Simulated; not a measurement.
**C₃H₅FO: a spread of methods and bases**

How do the results and run time of C₃H₅FO respond when the settings are drawn wide?

The runs use an electronic-structure code, Gaussian basis; the settings change from run to run.

## 1. The molecule

The geometry comes from an earlier relaxation with PBE0-D4 in a triple-zeta def2 set; it is a stationary point, not always the lowest conformer.

SMILES `FCC1CO1`, 10 atoms, charge 0, spin multiplicity 1.

Atoms are counted from 1 here; the program's logs count them from 0.

Bond lengths: F1–C2 1.382 Å, C2–C3 1.497 Å, C2–H6 1.094 Å, C2–H7 1.094 Å, C3–C4 1.457 Å, C3–O5 1.416 Å, C3–H8 1.089 Å, C4–O5 1.419 Å, C4–H9 1.086 Å, C4–H10 1.087 Å. Angles: F1–C2–C3 109.6°, F1–C2–H6 108.9°, F1–C2–H7 107.9°, C3–C2–H6 110.1°, C3–C2–H7 111.0°, H6–C2–H7 109.2°, C2–C3–C4 120.8°, C2–C3–O5 114.7°, C2–C3–H8 115.7°, C4–C3–O5 59.2°, C4–C3–H8 118.6°, O5–C3–H8 115.0°, C3–C4–O5 59.0°, C3–C4–H9 119.4°, C3–C4–H10 119.2°, O5–C4–H9 115.2°, O5–C4–H10 115.3°, H9–C4–H10 115.9° and more.

## 2. r2SCAN50/STO-3G

Set apart from the defaults: a grid of angular degree 23, D3(BJ) dispersion, relativity set to none.

Input file in.yaml:

```yaml
crystal:
  periodic: [false, false, false]
  atoms:
    - {symbol: F, position_ang: [-2.104795, -0.218784, 0.267593]}
    - {symbol: C, position_ang: [-0.977230, 0.550928, 0.480555]}
    - {symbol: C, position_ang: [0.079226, 0.181687, -0.513596]}
    - {symbol: C, position_ang: [1.100686, -0.804802, -0.186092]}
    - {symbol: O, position_ang: [1.389741, 0.584587, -0.159893]}
    - {symbol: H, position_ang: [-0.614760, 0.374917, 1.497328]}
    - {symbol: H, position_ang: [-1.263092, 1.602137, 0.377156]}
    - {symbol: H, position_ang: [-0.182664, 0.333409, -1.559460]}
    - {symbol: H, position_ang: [1.580517, -1.362308, -0.985647]}
    - {symbol: H, position_ang: [1.075471, -1.292971, 0.785155]}
basis:
  gaussian: {orbitals: STO-3G, final_grid: {core_spheres: 8, valence_spheres: 7, degree: 23}}
hamiltonian: {xc: {name: r2SCAN50}, dispersion: d3bj, pseudopotentials: {relativity: none}}
output: {forces: true}
```

On the command line:

```bash
$ dft run in.yaml --threads 4 --pin off --events-out ev --progress --plain --max-ram 10444MiB
```

The log of the run, shortened:

```text
Warning: the engine holds no damping parameters fitted to this dispersion correction and functional, so the run takes those fitted to r2scan50 beside the three-body term, which d3bj leaves out (hamiltonian.dispersion, under Limitations)
Functional definition: r2SCAN50
  name "r2SCAN50"
  cite "Bursch, Neugebauer, Ehlert & Grimme, J. Chem. Phys. 156, 134105 (2022) doi:10.1063/5.0086040"
  cite "Furness, Kaplan, Ning, Perdew & Sun, J. Phys. Chem. Lett. 11, 8208 (2020) doi:10.1021/acs.jpclett.0c02405"
  cite "Furness, Kaplan, Ning, Perdew & Sun, J. Phys. Chem. Lett. 11, 9248 (2020) doi:10.1021/acs.jpclett.0c03077"
  parent r2scan
[...]
431 factors; integrals over basis functions are off by at most 3.9e-5 eV
[...]
mean field -7844.78410034 eV, -288.2904983020 hartree, gradient 5.1e-5 eV, S^2 0.000000; 0 other end points of the search recorded, 0 dependent functions left out
[...]
reference -7844.78410272 eV, -288.2904983893 hartree; 20, 20 occupied and 10, 10 virtual orbitals, 431 factors
Total energy: -7844.83528293 eV, -288.2923792275 hartree
Atom 0 at    -2.104795    -0.218784     0.267593 Å, force    -0.689437    -0.453033    -0.043986 eV/Å
Atom 1 at    -0.977230     0.550928     0.480555 Å, force    -1.466614    -0.202943     0.484217 eV/Å
Atom 2 at     0.079226     0.181687    -0.513596 Å, force    -0.484569     0.669514    -1.122432 eV/Å
Atom 3 at     1.100686    -0.804802    -0.186092 Å, force     0.792758    -1.328287     0.294003 eV/Å
Atom 4 at     1.389741     0.584587    -0.159893 Å, force     1.543639     1.307459     0.231031 eV/Å
Atom 5 at    -0.614760     0.374917     1.497328 Å, force     0.356343     0.170257     0.322381 eV/Å
Atom 6 at    -1.263092     1.602137     0.377156 Å, force     0.235221     0.497878     0.033874 eV/Å
Atom 7 at    -0.182664     0.333409    -1.559460 Å, force    -0.214128    -0.075546    -0.174765 eV/Å
Atom 8 at     1.580517    -1.362308    -0.985647 Å, force    -0.019652    -0.309683    -0.081503 eV/Å
Atom 9 at     1.075471    -1.292971     0.785155 Å, force    -0.053560    -0.275616     0.057181 eV/Å
Dipole moment:     0.002124    -0.081243    -0.010064 e Å
```

Wall time 2.2 s (4 threads of Intel Xeon at 2.50GHz, shared host).

Largest force 2.036 eV/Å, dipole 0.39 D.

## 3. LC-wPBE/def2-mTZVP

Set apart from the defaults: high accuracy.

in.yaml, as its differences from that of step 2:

```diff
@@ -14,4 +14,5 @@
 basis:
-  gaussian: {orbitals: STO-3G, final_grid: {core_spheres: 8, valence_spheres: 7, degree: 23}}
-hamiltonian: {xc: {name: r2SCAN50}, dispersion: d3bj, pseudopotentials: {relativity: none}}
+  gaussian: {orbitals: def2-mTZVP}
+hamiltonian: {xc: {name: LC-wPBE}}
+accuracy: high
 output: {forces: true}
```

Launched as before.

The log of the run, shortened:

```text
Functional definition: LC-wPBE
  name "LC-wPBE"
  cite "Vydrov & Scuseria, J. Chem. Phys. 125, 234109 (2006) doi:10.1063/1.2409292"
  cite "Heyd & Scuseria, J. Chem. Phys. 120, 7274 (2004) doi:10.1063/1.1668634"
  cite "Ernzerhof & Perdew, J. Chem. Phys. 109, 3313 (1998) doi:10.1063/1.476928"
  cite "Perdew, Burke & Ernzerhof, Phys. Rev. Lett. 77, 3865 (1996) doi:10.1103/PhysRevLett.77.3865"
  parent pbe
[...]
2420 factors; integrals over basis functions are off by at most 3.7e-9 eV
580 factors; integrals over basis functions are off by at most 2.3e-9 eV
[...]
mean field -7953.16941616 eV, -292.2735851919 hartree, gradient 3.7e-8 eV, S^2 0.000000; 0 other end points of the search recorded, 0 dependent functions left out
[...]
reference -7953.16941616 eV, -292.2735851919 hartree; 20, 20 occupied and 95, 95 virtual orbitals, 2420 factors
Total energy: -7953.16941616 eV, -292.2735851919 hartree
Atom 0 at    -2.104795    -0.218784     0.267593 Å, force    -0.177354    -0.127971    -0.030973 eV/Å
Atom 1 at    -0.977230     0.550928     0.480555 Å, force     0.145334     0.190559     0.117167 eV/Å
Atom 2 at     0.079226     0.181687    -0.513596 Å, force     0.142291    -0.063907    -0.055624 eV/Å
Atom 3 at     1.100686    -0.804802    -0.186092 Å, force    -0.061824     0.076049    -0.016328 eV/Å
Atom 4 at     1.389741     0.584587    -0.159893 Å, force    -0.066693    -0.051474    -0.002322 eV/Å
Atom 5 at    -0.614760     0.374917     1.497328 Å, force    -0.021669     0.016357    -0.064237 eV/Å
Atom 6 at    -1.263092     1.602137     0.377156 Å, force     0.032195    -0.068595     0.004173 eV/Å
Atom 7 at    -0.182664     0.333409    -1.559460 Å, force     0.007337     0.002665     0.051120 eV/Å
Atom 8 at     1.580517    -1.362308    -0.985647 Å, force    -0.013795     0.014283     0.035019 eV/Å
Atom 9 at     1.075471    -1.292971     0.785155 Å, force     0.014178     0.012035    -0.037994 eV/Å
Dipole moment:     0.073097    -0.097948    -0.018679 e Å
```

It took 15 s on 4 threads of Intel Xeon at 2.50GHz, shared host; peak memory 0.41 GiB.

Largest force 0.267 eV/Å, dipole 0.59 D.

## 4. CAM-B3LYP/def2-TZVPP

This run has unrestricted orbitals, atoms shaken by 0.03 Å, finite nuclei, D3(BJ) dispersion, relativity set to none.

Input file in.yaml:

```yaml
crystal:
  periodic: [false, false, false]
  atoms:
    - {symbol: F, position_ang: [-2.146795, -0.203635, 0.272206]}
    - {symbol: C, position_ang: [-1.060139, 0.564125, 0.452170]}
    - {symbol: C, position_ang: [0.052267, 0.173085, -0.548669]}
    - {symbol: C, position_ang: [1.112215, -0.861407, -0.215812]}
    - {symbol: O, position_ang: [1.386604, 0.611259, -0.130364]}
    - {symbol: H, position_ang: [-0.587530, 0.295917, 1.510268]}
    - {symbol: H, position_ang: [-1.238730, 1.580399, 0.387367]}
    - {symbol: H, position_ang: [-0.235308, 0.330558, -1.593371]}
    - {symbol: H, position_ang: [1.565880, -1.366191, -0.964401]}
    - {symbol: H, position_ang: [1.036348, -1.325018, 0.798554]}
basis:
  gaussian: {orbitals: def2-TZVPP, nuclear_model: gaussian}
magnetization: {spin_polarized: true, initial_magnetization: 0}
hamiltonian: {xc: {name: CAM-B3LYP}, dispersion: d3bj, pseudopotentials: {relativity: none}}
```

Same command.

The log of the run, shortened:

```text
Functional definition: CAM-B3LYP
  name "CAM-B3LYP"
  cite "Yanai, Tew & Handy, Chem. Phys. Lett. 393, 51 (2004) doi:10.1016/j.cplett.2004.06.011"
  cite "Iikura, Tsuneda, Yanai & Hirao, J. Chem. Phys. 115, 3540 (2001) doi:10.1063/1.1383587"
  cite "Becke, Phys. Rev. A 38, 3098 (1988) doi:10.1103/PhysRevA.38.3098"
  cite "Lee, Yang & Parr, Phys. Rev. B 37, 785 (1988) doi:10.1103/PhysRevB.37.785"
  cite "Vosko, Wilk & Nusair, Can. J. Phys. 58, 1200 (1980) doi:10.1139/p80-159"
[...]
  # Exact exchange under (alpha + beta erf(omega r))/r, Becke's under what is left of 1/r.
[...]
1142 factors; their error is unknown
279 factors; integrals over basis functions are off by at most 9.1e-6 eV
[...]
mean field -7954.64970595 eV, -292.3279848385 hartree, gradient 5.1e-5 eV, S^2 0.000000; 0 other end points of the search recorded, 0 dependent functions left out
reference -7954.64982408 eV, -292.3279891797 hartree; 20, 20 occupied and 205, 205 virtual orbitals, 1142 factors
Total energy: -7954.76024968 eV, -292.3320472456 hartree
```

Wall time 14 s (4 threads of Intel Xeon at 2.50GHz, shared host); peak memory 0.7 GiB.

⟨S²⟩ 0.000.

## 5. RPBE/cc-pVTZ-DK

Options: atoms shaken by 0.15 Å, the search for lower states set to off.

Input file in.yaml:

```yaml
crystal:
  periodic: [false, false, false]
  atoms:
    - {symbol: F, position_ang: [-2.079037, -0.389896, 0.070994]}
    - {symbol: C, position_ang: [-0.702536, 0.791476, 0.583902]}
    - {symbol: C, position_ang: [0.047698, 0.022326, -0.787687]}
    - {symbol: C, position_ang: [1.125117, -0.719902, -0.411414]}
    - {symbol: O, position_ang: [1.639057, 0.476142, -0.423311]}
    - {symbol: H, position_ang: [-0.933075, 0.293217, 1.313789]}
    - {symbol: H, position_ang: [-1.064560, 1.653300, 0.369125]}
    - {symbol: H, position_ang: [0.130450, 0.190412, -1.361175]}
    - {symbol: H, position_ang: [1.451174, -1.271026, -0.833462]}
    - {symbol: H, position_ang: [1.093865, -1.249690, 0.569854]}
basis:
  gaussian: {orbitals: cc-pVTZ-DK}
hamiltonian: {xc: {name: RPBE}}
scf: {lower_state_search: off}
```

The command is unchanged.

The log of the run, shortened:

```text
Functional definition: RPBE
  name "RPBE"
  cite "Hammer, Hansen & Nørskov, Phys. Rev. B 59, 7413 (1999) doi:10.1103/PhysRevB.59.7413"
  cite "Perdew, Burke & Ernzerhof, Phys. Rev. Lett. 77, 3865 (1996) doi:10.1103/PhysRevLett.77.3865"
[...]
1108 factors; their error is unknown
[...]
mean field -7941.16154017 eV, -291.8323038886 hartree, gradient 1.5e-6 eV, S^2 0.000000; 0 other end points of the search recorded, 0 dependent functions left out
reference -7941.16157203 eV, -291.8323050594 hartree; 20, 20 occupied and 200, 200 virtual orbitals, 1108 factors
Total energy: -7941.16157203 eV, -291.8323050594 hartree
Relativity: scalar
Checks for a lower state left out: stability, starts, cluster_reference, orbital_swaps, neighbouring_geometries, increment
```

It took 4.7 s on 4 threads of Intel Xeon at 2.50GHz, shared host.

## 6. revPBE/cc-pVTZ-DK

Set apart from the defaults: unrestricted orbitals, D3(BJ) dispersion, relativity set to none, high accuracy.

Input file in.yaml:

```yaml
crystal:
  periodic: [false, false, false]
  atoms:
    - {symbol: F, position_ang: [-2.104795, -0.218784, 0.267593]}
    - {symbol: C, position_ang: [-0.977230, 0.550928, 0.480555]}
    - {symbol: C, position_ang: [0.079226, 0.181687, -0.513596]}
    - {symbol: C, position_ang: [1.100686, -0.804802, -0.186092]}
    - {symbol: O, position_ang: [1.389741, 0.584587, -0.159893]}
    - {symbol: H, position_ang: [-0.614760, 0.374917, 1.497328]}
    - {symbol: H, position_ang: [-1.263092, 1.602137, 0.377156]}
    - {symbol: H, position_ang: [-0.182664, 0.333409, -1.559460]}
    - {symbol: H, position_ang: [1.580517, -1.362308, -0.985647]}
    - {symbol: H, position_ang: [1.075471, -1.292971, 0.785155]}
basis:
  gaussian: {orbitals: cc-pVTZ-DK}
magnetization: {spin_polarized: true, initial_magnetization: 0}
hamiltonian: {xc: {name: revPBE}, dispersion: d3bj, pseudopotentials: {relativity: none}}
accuracy: high
```

The command is unchanged.

The log of the run, shortened:

```text
Functional definition: revPBE
  name "revPBE"
  cite "Zhang & Yang, Phys. Rev. Lett. 80, 890 (1998) doi:10.1103/PhysRevLett.80.890"
  cite "Perdew, Burke & Ernzerhof, Phys. Rev. Lett. 77, 3865 (1996) doi:10.1103/PhysRevLett.77.3865"
[...]
3970 factors; integrals over basis functions are off by at most 3.6e-9 eV
[...]
mean field -7955.13774811 eV, -292.3459200571 hartree, gradient 3.5e-8 eV, S^2 0.000000; 0 other end points of the search recorded, 0 dependent functions left out
reference -7955.13775219 eV, -292.3459202069 hartree; 20, 20 occupied and 200, 200 virtual orbitals, 3970 factors
WARN: the results are in doubt because the basis set is contracted for relativity, which is off
Total energy: -7955.55759178 eV, -292.3613490273 hartree
In doubt: the basis set is contracted for relativity, which is off
```

Wall time 34 s (4 threads of Intel Xeon at 2.50GHz, shared host); peak memory 1.3 GiB.

⟨S²⟩ 0.000. The log holds a warning on this run.

## 7. RPBE/aug-cc-pVTZ

Options: D3(BJ) dispersion, the search for lower states set to full.

in.yaml, as its differences from that of step 6:

```diff
@@ -14,5 +14,5 @@
 basis:
-  gaussian: {orbitals: cc-pVTZ-DK}
-magnetization: {spin_polarized: true, initial_magnetization: 0}
-hamiltonian: {xc: {name: revPBE}, dispersion: d3bj, pseudopotentials: {relativity: none}}
-accuracy: high
+  gaussian: {orbitals: aug-cc-pVTZ}
+hamiltonian: {xc: {name: RPBE}, dispersion: d3bj}
+scf: {lower_state_search: full}
+output: {forces: true}
```

Same command.

The log of the run, shortened:

```text
Functional definition: RPBE
  name "RPBE"
  cite "Hammer, Hansen & Nørskov, Phys. Rev. B 59, 7413 (1999) doi:10.1103/PhysRevB.59.7413"
  cite "Perdew, Burke & Ernzerhof, Phys. Rev. Lett. 77, 3865 (1996) doi:10.1103/PhysRevLett.77.3865"
[...]
1336 factors; their error is unknown
[...]
mean field -7957.86667554 eV, -292.4462062902 hartree, gradient 2.2e-5 eV, S^2 0.000000; 0 other end points of the search recorded, 0 dependent functions left out
[...]
reference -7957.86673338 eV, -292.4462084159 hartree; 20, 20 occupied and 325, 325 virtual orbitals, 1336 factors
Total energy: -7958.65837514 eV, -292.4753007141 hartree
Atom 0 at    -2.104795    -0.218784     0.267593 Å, force    -0.863455    -0.554979    -0.130402 eV/Å
Atom 1 at    -0.977230     0.550928     0.480555 Å, force     0.428478     0.365548     0.176893 eV/Å
Atom 2 at     0.079226     0.181687    -0.513596 Å, force    -0.637223     0.003985    -0.309486 eV/Å
Atom 3 at     1.100686    -0.804802    -0.186092 Å, force     0.073487    -0.794327     0.062921 eV/Å
Atom 4 at     1.389741     0.584587    -0.159893 Å, force     0.924767     0.978873     0.194409 eV/Å
Atom 5 at    -0.614760     0.374917     1.497328 Å, force     0.107341    -0.026926     0.229420 eV/Å
Atom 6 at    -1.263092     1.602137     0.377156 Å, force    -0.046287     0.268382    -0.021126 eV/Å
Atom 7 at    -0.182664     0.333409    -1.559460 Å, force    -0.075469     0.026182    -0.231050 eV/Å
Atom 8 at     1.580517    -1.362308    -0.985647 Å, force     0.107564    -0.145166    -0.187091 eV/Å
Atom 9 at     1.075471    -1.292971     0.785155 Å, force    -0.019205    -0.121571     0.215514 eV/Å
Dipole moment:     0.071346    -0.081836    -0.015154 e Å
```

It took 11 s on 4 threads of Intel Xeon at 2.50GHz, shared host; peak memory 0.52 GiB.

Largest force 1.361 eV/Å, dipole 0.53 D.

## 8. wB97M-V/6-31G

Set apart from the defaults: high accuracy, the search for lower states set to full.

in.yaml, as its differences from that of step 7:

```diff
@@ -14,4 +14,5 @@
 basis:
-  gaussian: {orbitals: aug-cc-pVTZ}
-hamiltonian: {xc: {name: RPBE}, dispersion: d3bj}
+  gaussian: {orbitals: 6-31G}
+hamiltonian: {xc: {name: wB97M-V}}
+accuracy: high
 scf: {lower_state_search: full}
```

Launched as before.

The log of the run, shortened:

```text
Functional definition: wB97M-V
  name "wB97M-V"
  cite "Mardirossian & Head-Gordon, J. Chem. Phys. 144, 214110 (2016) doi:10.1063/1.4952647"
  cite "Becke, J. Chem. Phys. 107, 8554 (1997) doi:10.1063/1.475007"
  cite "Vydrov & Van Voorhis, J. Chem. Phys. 133, 244103 (2010) doi:10.1063/1.3521275"
  # Of w^i u^j: cxij and so on, Table III.
[...]
  gx(w, u) = 1 - cx + cx01*u + cx10*w
  gss(w, u) = css00 + css04*u^4 + css10*w + css20*w^2 + css43*w^4*u^3
  gos(w, u) = cos00 + cos10*w + (cos20 + cos21*u)*w^2 + (cos60 + cos61*u)*w^6
[...]
      + integral(e_c_pw_mod_opposite_spin*gos(b97_w_opposite, b97_u_opposite)) + vv10(b, c)
1421 factors; integrals over basis functions are off by at most 3.5e-9 eV
316 factors; integrals over basis functions are off by at most 1.6e-9 eV
[...]
Atom 0 at    -2.104795    -0.218784     0.267593 Å, force    -1.569365    -1.131244    -0.345059 eV/Å
Atom 1 at    -0.977230     0.550928     0.480555 Å, force     1.191702     1.058652     0.367036 eV/Å
Atom 2 at     0.079226     0.181687    -0.513596 Å, force    -1.885606     0.016147    -0.785683 eV/Å
Atom 3 at     1.100686    -0.804802    -0.186092 Å, force     0.156400    -2.223655     0.110522 eV/Å
Atom 4 at     1.389741     0.584587    -0.159893 Å, force     2.022991     2.339996     0.500882 eV/Å
Atom 5 at    -0.614760     0.374917     1.497328 Å, force     0.094476     0.051024     0.017931 eV/Å
Atom 6 at    -1.263092     1.602137     0.377156 Å, force     0.100368     0.037080     0.033099 eV/Å
Atom 7 at    -0.182664     0.333409    -1.559460 Å, force    -0.073475    -0.039261     0.083288 eV/Å
Atom 8 at     1.580517    -1.362308    -0.985647 Å, force    -0.047237    -0.052886     0.083774 eV/Å
Atom 9 at     1.075471    -1.292971     0.785155 Å, force     0.009747    -0.055854    -0.065789 eV/Å
Dipole moment:     0.039855    -0.136814    -0.023897 e Å
```

It took 33 s on 4 threads of Intel Xeon at 2.50GHz, shared host; peak memory 0.44 GiB.

Largest force 3.134 eV/Å, dipole 0.69 D.

## 9. B97/pcseg-2

Set apart from the defaults: density fitting with cc-pVTZ-jkfit.

in.yaml, as its differences from that of step 8:

```diff
@@ -14,6 +14,3 @@
 basis:
-  gaussian: {orbitals: 6-31G}
-hamiltonian: {xc: {name: wB97M-V}}
-accuracy: high
-scf: {lower_state_search: full}
-output: {forces: true}
+  gaussian: {orbitals: pcseg-2, fitting: {mean_field: cc-pVTZ-jkfit}}
+hamiltonian: {xc: {name: B97}}
```

Same command.

The log of the run, shortened:

```text
Functional definition: B97
  name "B97"
  cite "Becke, J. Chem. Phys. 107, 8554 (1997) doi:10.1063/1.475007"
[...]
      + integral(e_c_pw_opposite_spin*poly(b97_u_opposite, cos0, cos1, cos2))
545 factors; integrals over basis functions are off by at most 7.9e-1 eV
[...]
mean field -7955.49738632 eV, -292.3591365176 hartree, gradient 1.3e-5 eV, S^2 0.000000; 0 other end points of the search recorded, 0 dependent functions left out
reference -7955.49741453 eV, -292.3591375540 hartree; 20, 20 occupied and 200, 200 virtual orbitals, 545 factors
Total energy: -7955.49741453 eV, -292.3591375540 hartree
```

Wall time 7 s (4 threads of Intel Xeon at 2.50GHz, shared host); peak memory 0.36 GiB.

## 10. All runs side by side

```csv
level,charge,multiplicity,geometry,functions,energy (eV),time
r2SCAN50/STO-3G,0,1,relaxed,30,-7844.835,2.2 s
LC-wPBE/def2-mTZVP,0,1,relaxed,115,-7953.169,15 s
CAM-B3LYP/def2-TZVPP,0,1,shaken,225,-7954.760,14 s
RPBE/cc-pVTZ-DK,0,1,shaken,220,-7941.162,4.7 s
revPBE/cc-pVTZ-DK,0,1,relaxed,220,-7955.558,34 s
RPBE/aug-cc-pVTZ,0,1,relaxed,345,-7958.658,11 s
wB97M-V/6-31G,0,1,relaxed,55,-7949.358,33 s
B97/pcseg-2,0,1,relaxed,220,-7955.497,7 s
```

## 11. Summary of results

| quantity | value |
| --- | --- |
| runs | 8 |
| quickest | r2SCAN50/STO-3G, 2.2 s |
| slowest | revPBE/cc-pVTZ-DK, 34 s |
| spread of total energies, same state and geometry | 113.8 eV |
| dipole, same state and geometry | 0.39 to 0.69 D |

Run time spans a factor of 15, from r2SCAN50/STO-3G to revPBE/cc-pVTZ-DK. The jobs differ in tasks and options as well as level. The totals spread over 114 eV; they can't be compared across methods or bases. At the PBE0-D4/def2-TZVP geometry and in the same state, runs without warnings or point charges leave forces up to 3.13 eV/Å (wB97M-V/6-31G). At that geometry and state the dipole changes by 76 % between the lowest and highest value.
